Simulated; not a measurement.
AlAs (zinc blende, F-43m), PBEsol in a plane-wave PAW code, all energies at zero smearing, with the estimated change up to a 700 eV cutoff added, with one set of potentials and settings (totals compare only within such a set). Cell of 2 atoms (1 Al, 1 As): -5338.451 eV.

| element | reference phase | E (eV/atom) |
|---|---|---|
| Al | Fm-3m, 1 atoms in the cell | -524.5512 |
| As | R-3m, 2 atoms in the cell | -4813.0298 |

Formation energy per atom, worked out: (-5338.451 − 1×(-524.5512) − 1×(-4813.0298))/2 = -0.435 eV/atom (-42 kJ per mol of atoms), at 0 K, without zero-point energy or fitted corrections.

Measured, for comparison: ΔH_f (eV/atom) -0.61 [room temperature; 298 K; as given in Yubo Zhang, Daniil A. Kitchaev, Julia Yang et al., npj Computational Materials (2018), doi:10.1038/s41524-018-0065-z] against -0.43. The calculation is for a static lattice.

The PBEsol relaxation kept the symmetry of its start. The references are the lowest solids computed at this level, not always the standard phases.

Potentials: the earlier of the program's two PAW sets. The files were generated under PBE; for other functionals the program regenerates the frozen cores, and for LDA and PBEsol the local potential too.
